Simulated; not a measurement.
## Si2W, first-principles data

Si$_{2}$W:
Space group I4/mmm (No. 139); a = 3.186 Å, b = 3.186 Å, c = 7.772 Å, α = 90.00°, β = 90.00°, γ = 90.00°

```json
[
 {"atom": "Si", "site": "4e", "symmetry": "4mm", "x": "0.0000", "y": "0.0000", "z": "0.3347"},
 {"atom": "W", "site": "2a", "symmetry": "4/mmm", "x": "0.0000", "y": "0.0000", "z": "0.0000"}
]
```
(The calculation used a cell of 3 atoms; values per cell refer to that cell.)

Space group I4/mmm (No. 139), MoSi2 or CaC2 type; conventional cell a = 3.1858 Å, b = 3.1858 Å, c = 7.7725 Å, α = 90.00°, β = 90.00°, γ = 90.00°.

Method: the unnamed program at the LDA level (PAW). Structure relaxed to zero pressure with the same functional. Other levels are named where they apply.

**Cell and energy**

```yaml
volume_per_atom: 13.15 Å³
density: 10.10 g/cm³
Formation energy from the elements (no fitted shifts): -0.44 eV/atom
```

**Electronic structure**

```yaml
electronic_character: metallic (no gap)
Density of states at the Fermi level: 0.07 states/eV per atom (mean over ±0.08 eV)
```

**Mechanics**

```yaml
Bulk modulus (Birch–Murnaghan fit): 238 GPa
Pressure derivative B′: 4.4
```

**Phonons**

```yaml
highest_zone_centre_frequency: 451 cm⁻¹
zone_centre_stability: no imaginary mode at Γ
```

Measured values beside these (the calculation is for a static lattice, so differences also hold thermal and zero-point effects unless the basis says static lattice):

```tsv
quantity	measured	LDA	basis and source
a (Å)	3.214	3.186	temperature not stated; as given in Orest Pavlosiuk, Przemysław Wojciech Swatek, Jian-Ping Wang et al., Physical review. B. (2022), arXiv:2202.05362
c (Å)	7.831	7.772	temperature not stated; as given in Orest Pavlosiuk, Przemysław Wojciech Swatek, Jian-Ping Wang et al., Physical review. B. (2022), arXiv:2202.05362
ΔH_f (eV/atom)	-0.28	-0.44	room temperature; 298 K; as given in Amanda Wang, Ryan Kingsbury, Matthew McDermott et al., Scientific Reports (2021), doi:10.1038/s41598-021-94550-5
```

The LDA relaxation kept the symmetry of its start. No spin polarisation was allowed. As this level gives no gap, phonon frequencies hold no LO–TO term and depend on the k-mesh and smearing (Fermi–Dirac, 0.1 eV here). The references are the lowest solids computed at this level, not always the standard phases. Scalar-relativistic: spin–orbit coupling is off unless named, which matters more the heavier the elements.

Potentials: the earlier of the program's two PAW sets. The files were generated under PBE; for other functionals the program regenerates the frozen cores, and for LDA and PBEsol the local potential too.
